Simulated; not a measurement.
System: chalcopyrite ZnSiP₂. Method: PBE-D3(BJ) (PAW).

Settings: plane-wave cutoff 500 eV, 8×8×8 k mesh, gaussian smearing 0.02 eV, scalar-relativistic PAW data made under PBE.

Cell (relaxed at this level):

Space group I-42d (No. 122); a = 5.352 Å, b = 5.352 Å, c = 10.416 Å, α = 90.00°, β = 90.00°, γ = 90.00°

| atom | site | symmetry | x | y | z |
|---|---|---|---|---|---|
| Zn | 4a | -4.. | 0.0000 | 0.0000 | 0.0000 |
| Si | 4b | -4.. | 0.0000 | 0.0000 | 0.5000 |
| P | 8d | .2. | 0.2661 | 0.2500 | 0.1250 |
(The calculation used a cell of 8 atoms; values per cell refer to that cell.)

Problem. Give the computed band gap.

Solution. 
- band gap = 1.27 eV (on the SCF k mesh)

Measured, for comparison: band gap 2.1 eV (temperature not stated, not corrected to a static lattice, single crystal, optical, our sources range from 2.07 to 2.30; as tabulated in Martinez et al. (2015), arXiv:1506.05371). Computed (rounded) less measured: band gap -0.83 eV (-0.80 eV to -1.03 eV over the range).

The computed numbers hold no vibrational or temperature effects.

The program is a quantum-chemistry and plane-wave code.
